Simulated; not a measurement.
Property card for Y

Y:
Space group P6₃/mmc (No. 194); a = b = 3.6860 Å, c = 5.6931 Å, α = β = 90.00°, γ = 120.00°

```tsv
atom	site	symmetry	x	y	z
Y	2d	-6m2	0.6667	0.3333	0.2500
```

Space group P6_3/mmc (No. 194), hcp (Mg type); conventional cell a = b = 3.6860 Å, c = 5.6931 Å, α = β = 90.00°, γ = 120.00°.

Method: r²SCAN in a plane-wave PAW code. Structure relaxed to zero pressure with the same functional. Other levels are named where they apply.

Cell and energy:

```json
{
  "volume_per_atom": "33.49 Å³",
  "density": "4.41 g/cm³"
}
```

Electronic structure:

```json
{
 "electronic_character": "metallic (no gap)",
 "Density of states at the Fermi level": "1.9 states/eV per atom (mean over ±0.08 eV)"
}
```

Measured values beside these (the calculation is for a static lattice, so differences also hold thermal and zero-point effects unless the basis says static lattice):

| quantity | measured | r²SCAN | basis and source |
|---|---|---|---|
| V (Å³/atom) | 32.95 | 33.49 | static lattice; 0 K; as given in K. Lejaeghere, V. Van Speybroeck, G. Van Oost et al., Critical reviews in solid state and materials sciences (2013), arXiv:1204.2733 |

The r²SCAN relaxation kept the symmetry of its start. No spin polarisation was allowed. Axis ratios of metals converge slowly with the k-mesh, so a and c are less sure than the volume. Scalar-relativistic: spin–orbit coupling is off unless named, which matters more the heavier the elements.

Potentials: the later of the program's two PAW sets.
